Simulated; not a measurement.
**CH₅ (doublet): one geometry, many settings at distance H1–H2 along a hydrogen transfer = 0.844 Å**

What do other methods and options give for CH₅ (doublet) at this geometry, and how long do they take?

Program: an electronic-structure code, Gaussian basis. Level of theory: the settings change from run to run. These are calculated values, not measurements.

8 further runs of the same task are left out: 1 for a mislabelled method, 5 that didn't finish, 2 set aside as unsound or not needed.

### 1 What is computed

The geometry derives from fragments relaxed apart (PBE0/def2-TZVP) and kept rigid, so it is no stationary point. A hydrogen atom is moved between rigid fragments.

6 atoms, charge 0, spin multiplicity 2.

Atoms are counted from 1 here; the program's logs count them from 0.

Bond lengths: H1–H2 0.844 Å, H2–C3 1.223 Å, C3–H4 1.080 Å, C3–H5 1.080 Å, C3–H6 1.080 Å. Angles: H1–H2–C3 180.0°, H2–C3–H4 90.0°, H2–C3–H5 90.0°, H2–C3–H6 90.0°, H4–C3–H5 120.0°, H4–C3–H6 120.0°, H5–C3–H6 120.0°.

### 2 CCSD on ROHF/def2-TZVP

The input, in.yaml:

```yaml
crystal:
  periodic: [false, false, false]
  atoms:
    - {symbol: H, position_ang: [-1.872511, 0.000000, 0.000000]}
    - {symbol: H, position_ang: [-1.028511, 0.000000, 0.000000]}
    - {symbol: C, position_ang: [0.194489, 0.000000, 0.000000]}
    - {symbol: H, position_ang: [0.194489, -1.080023, 0.000000]}
    - {symbol: H, position_ang: [0.194489, 0.540011, 0.935327]}
    - {symbol: H, position_ang: [0.194489, 0.540012, -0.935327]}
basis:
  gaussian: {orbitals: def2-TZVP}
magnetization: {spin_polarized: false, initial_magnetization: 1}
correlation: {method: ccsd, electrons: outside_noble_gas}
```

Launch:

```console
$ dft run in.yaml --threads 1 --pin off --events-out ev --progress --plain --max-ram 2393MiB
```

What it wrote:

```text
Functional definition: HF
  name "HF"
  cite "Fock, Z. Phys. 61, 126 (1930) doi:10.1007/BF01340294"
  parent pbe
  exchange = exact_x
  correlation = 0
443 factors; integrals over basis functions are off by at most 1.2e-3 eV
mean field evaluation 1: about -1104.7302 eV, gradient 1.9e1 eV
mean field evaluation 2: about -1104.7307 eV, gradient 1.9e1 eV
mean field evaluation 4: about -1105.8152 eV, gradient 2.1e0 eV
mean field evaluation 8: about -1105.8327 eV, gradient 4.2e-4 eV
mean field evaluation 16: about -1105.8324 eV, gradient 2.7e-1 eV
mean field -1105.83274093 eV, -40.6386036689 hartree, gradient 1.3e-6 eV, S^2 0.750000; 0 other end points of the search recorded, 0 dependent functions left out
1 core orbitals not correlated: weight in the atoms' cores, before any rotation towards them, 1.000 or more for the frozen orbitals, at most 0.000 for the correlated occupied ones
reference -1105.83274093 eV, -40.6386036689 hartree; 5, 4 occupied and 55, 56 virtual orbitals, 443 factors
second order -5.55897307 eV of doubles, -0.13940137 eV of singles
cycle   1  -6.15276102 eV  change   -4.5e-1 eV  update   5.2e-2
cycle   2  -6.33260304 eV  change   -1.8e-1 eV  update   1.6e-2
cycle   3  -6.36070171 eV  change   -2.8e-2 eV  update   6.6e-3
cycle   4  -6.35956631 eV  change    1.1e-3 eV  update   2.2e-3
cycle   5  -6.35929484 eV  change    2.7e-4 eV  update   7.7e-4
cycle   6  -6.35917809 eV  change    1.2e-4 eV  update   2.3e-4
cycle   7  -6.35921282 eV  change   -3.5e-5 eV  update   7.9e-5
cycle   8  -6.35920823 eV  change    4.6e-6 eV  update   2.0e-5
cycle   9  -6.35920274 eV  change    5.5e-6 eV  update   5.8e-6
Total energy: -1112.19194367 eV, -40.8723000593 hartree
```

It took 1.1 s on 1 thread of Arm Neoverse V1, shared host.

From the report: correlation -6.3592 eV; T1 0.020; largest double amplitude 0.04.

### 3 HF/6-31G

in.yaml: that of step 2 with these lines changed.

```diff
@@ -10,4 +10,5 @@
 basis:
-  gaussian: {orbitals: def2-TZVP}
-magnetization: {spin_polarized: false, initial_magnetization: 1}
-correlation: {method: ccsd, electrons: outside_noble_gas}
+  gaussian: {orbitals: 6-31G, fitting: {mean_field: def2-universal-jkfit}}
+magnetization: {spin_polarized: true, initial_magnetization: 1}
+hamiltonian: {xc: hf}
+output: {orbitals: {seedname: orbitals}}
```

The command is unchanged.

What it wrote:

```text
Functional definition: HF
  name "HF"
  cite "Fock, Z. Phys. 61, 126 (1930) doi:10.1007/BF01340294"
  parent pbe
  exchange = exact_x
  correlation = 0
165 factors; integrals over basis functions are off by at most 4.6e-2 eV
mean field evaluation 1: about -1104.1985 eV, gradient 1.1e1 eV
mean field evaluation 2: about -1104.9460 eV, gradient 3.8e0 eV
mean field evaluation 4: about -1105.0693 eV, gradient 5.5e-1 eV
mean field evaluation 8: about -1105.0749 eV, gradient 1.4e-5 eV
mean field -1105.07487523 eV, -40.6107526179 hartree, gradient 1.4e-5 eV, S^2 0.784352; 0 other end points of the search recorded, 0 dependent functions left out
reference -1105.07487523 eV, -40.6107526179 hartree; 6, 5 occupied and 13, 14 virtual orbitals, 165 factors
Total energy: -1105.07487523 eV, -40.6107526179 hartree
```

Run time: 0.06 s. Hardware: 1 thread of Arm Neoverse V1, shared host.

From the report: ⟨S²⟩ of the determinant 0.784 (pure doublet: 0.75).

### 4 BCCD(T) on ROHF/6-31++G**

in.yaml: that of step 3 with these lines changed.

```diff
@@ -10,5 +10,6 @@
 basis:
-  gaussian: {orbitals: 6-31G, fitting: {mean_field: def2-universal-jkfit}}
-magnetization: {spin_polarized: true, initial_magnetization: 1}
-hamiltonian: {xc: hf}
-output: {orbitals: {seedname: orbitals}}
+  gaussian: {orbitals: "6-31++G**"}
+magnetization: {spin_polarized: false, initial_magnetization: 1}
+correlation: {method: bccd_t, electrons: outside_noble_gas}
+scf: {lower_state_search: off}
+output: {forces: true}
```

Launched as before.

What it wrote, shortened:

```text
Functional definition: HF
  name "HF"
  cite "Fock, Z. Phys. 61, 126 (1930) doi:10.1007/BF01340294"
  parent pbe
[...]
456 factors; integrals over basis functions are off by at most 1.3e-3 eV
[...]
mean field -1105.51786536 eV, -40.6270322050 hartree, gradient 2.9e-6 eV, S^2 0.750000; 0 other end points of the search recorded, 0 dependent functions left out
1 core orbitals not correlated: weight in the atoms' cores, before any rotation towards them, 1.000 or more for the frozen orbitals, at most 0.000 for the correlated occupied ones
reference -1105.51786536 eV, -40.6270322050 hartree; 5, 4 occupied and 43, 44 virtual orbitals, 456 factors
second order -4.87490648 eV of doubles, -0.13424558 eV of singles
cycle   1  -5.47798761 eV  change   -4.6e-1 eV  update   4.9e-2
[...]
cycle  11  -5.65304269 eV  change    2.8e-7 eV  update   1.8e-6
perturbative correction -0.12816243 eV, -0.0047098826 hartree
[...]
Total energy: -1111.29907048 eV, -40.8394875747 hartree
Atom 0 at    -1.872511     0.000000     0.000000 Å, force    -1.786740     0.000000    -0.000000 eV/Å
Atom 1 at    -1.028511     0.000000     0.000000 Å, force    -0.976834    -0.000000     0.000000 eV/Å
Atom 2 at     0.194489     0.000000     0.000000 Å, force    -0.052363    -0.000009    -0.000000 eV/Å
Atom 3 at     0.194489    -1.080023     0.000000 Å, force     0.938646    -0.034692    -0.000000 eV/Å
Atom 4 at     0.194489     0.540011     0.935327 Å, force     0.938646     0.017351     0.030055 eV/Å
Atom 5 at     0.194489     0.540012    -0.935327 Å, force     0.938646     0.017351    -0.030055 eV/Å
Dipole moment:     0.082303     0.000000    -0.000000 e Å
Checks for a lower state left out: starts, cluster_reference, orbital_swaps, neighbouring_geometries, increment
```

Wall time 4.3 s (1 thread of Arm Neoverse V1, shared host); peak memory 0.25 GiB.

From the report: correlation -5.7812 eV; largest double amplitude 0.04.

### 5 CCSDT(Q) on UHF/6-31G

in.yaml: that of step 4 with these lines changed.

```diff
@@ -10,5 +10,5 @@
 basis:
-  gaussian: {orbitals: "6-31++G**"}
-magnetization: {spin_polarized: false, initial_magnetization: 1}
-correlation: {method: bccd_t, electrons: outside_noble_gas}
+  gaussian: {orbitals: 6-31G}
+magnetization: {spin_polarized: true, initial_magnetization: 1}
+correlation: {method: ccsdt_q, electrons: outside_noble_gas}
 scf: {lower_state_search: off}
```

Launched as before.

What it wrote, shortened:

```text
Functional definition: HF
  name "HF"
  cite "Fock, Z. Phys. 61, 126 (1930) doi:10.1007/BF01340294"
  parent pbe
[...]
442 factors; integrals over basis functions are off by at most 8.1e-8 eV
[...]
mean field -1105.07501250 eV, -40.6107576627 hartree, gradient 5.9e-6 eV, S^2 0.784352; 0 other end points of the search recorded, 0 dependent functions left out
1 core orbitals not correlated: weight in the atoms' cores, before any rotation towards them, 1.000 or more for the frozen orbitals, at most 0.000 for the correlated occupied ones
reference -1105.07501250 eV, -40.6107576627 hartree; 5, 4 occupied and 13, 14 virtual orbitals, 442 factors
second order -2.75172714 eV of doubles, -0.00000000 eV of singles
cycle   1  -3.16788198 eV  change   -4.2e-1 eV  update   5.2e-2
[...]
cycle  13  -3.46302380 eV  change    6.1e-7 eV  update   4.1e-7
perturbative correction -0.00293941 eV, -0.0001080215 hartree
[...]
Total energy: -1108.54097572 eV, -40.7381294616 hartree
Atom 0 at    -1.872511     0.000000     0.000000 Å, force    -2.124775     0.000000    -0.000000 eV/Å
Atom 1 at    -1.028511     0.000000     0.000000 Å, force    -1.362570    -0.000000     0.000000 eV/Å
Atom 2 at     0.194489     0.000000     0.000000 Å, force     0.119311    -0.000009    -0.000000 eV/Å
Atom 3 at     0.194489    -1.080023     0.000000 Å, force     1.122678    -0.461294    -0.000000 eV/Å
Atom 4 at     0.194489     0.540011     0.935327 Å, force     1.122678     0.230652     0.399503 eV/Å
Atom 5 at     0.194489     0.540012    -0.935327 Å, force     1.122678     0.230652    -0.399503 eV/Å
Dipole moment:     0.052706     0.000000    -0.000000 e Å
Checks for a lower state left out: starts, cluster_reference, orbital_swaps, neighbouring_geometries, increment
```

Run time: 9.5 s. Hardware: 1 thread of Arm Neoverse V1, shared host.

From the report: ⟨S²⟩ of the determinant 0.784 (pure doublet: 0.75); correlation -3.4660 eV; T1 0.012; largest double amplitude 0.07.

### 6 The runs in one table

Where basis and cores are those of an earlier FCI/6-31G run (-1108.5410 eV), and the state is the same kind, the miss against it is given.

```csv
level,correlated,functions,energy (eV),from FCI (meV),time
CCSD on ROHF/def2-TZVP,outside noble gas,61,-1112.1919,,1.1 s
HF/6-31G,,19,-1105.0749,3466.1,0.06 s
BCCD(T) on ROHF/6-31++G**,outside noble gas,49,-1111.2991,,4.3 s
CCSDT(Q) on UHF/6-31G,outside noble gas,19,-1108.5410,0.0,9.5 s
```

### 7 What came out

| quantity | value |
| --- | --- |
| runs | 4 |
| quickest | HF/6-31G, 0.06 s |
| slowest | CCSDT(Q) on UHF/6-31G, 9.5 s |

In words: Total energies in different bases, with other cores or another treatment of relativity can't be set against each other. CCSDT(Q) on UHF/6-31G took 159 times as long as HF/6-31G; the jobs differ in more than the method. Hartree-Fock, CASSCF and CASCI lack dynamic correlation by design.
